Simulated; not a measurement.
We consider B20 (FeSi-type) RuSi, described by PBE-D3(BJ) (PAW).

Run with plane-wave cutoff 500 eV, 8×8×8 k mesh, Fermi–Dirac smearing 0.05 eV, no spin polarisation, scalar-relativistic PAW data made under PBE.

Cell (relaxed at this level):

```cif
data_Ru4Si4
_chemical_formula_sum 'Si4 Ru4'
_space_group_name_H-M_alt 'P213'
_space_group_IT_number 198
_space_group_name_Hall 'P 2ac 2ab 3'
_cell_length_a 4.68511
_cell_length_b 4.68511
_cell_length_c 4.68511
_cell_angle_alpha 90.000
_cell_angle_beta 90.000
_cell_angle_gamma 90.000
loop_
_atom_site_label
_atom_site_type_symbol
_atom_site_symmetry_multiplicity
_atom_site_Wyckoff_symbol
_atom_site_fract_x
_atom_site_fract_y
_atom_site_fract_z
_atom_site_occupancy
Si1 Si 4 a 0.83874 0.83874 0.83874 1
Ru1 Ru 4 a 0.13189 0.13189 0.13189 1
```

Problem. Estimate the band gap that the calculation returns.

Solution. 
* **band gap**: 0.25 eV (on the SCF k mesh)

Measured, for comparison: band gap 0.28 ± 0.03 eV (temperature not stated, no zero-point or thermal correction, resistivity; middle of the range; as tabulated in Tomczak (2018), arXiv:1802.07220).

Spin–orbit coupling is not included.

It cost around 50 core-seconds (rough) of CPU time.

The program is a first-principles code.
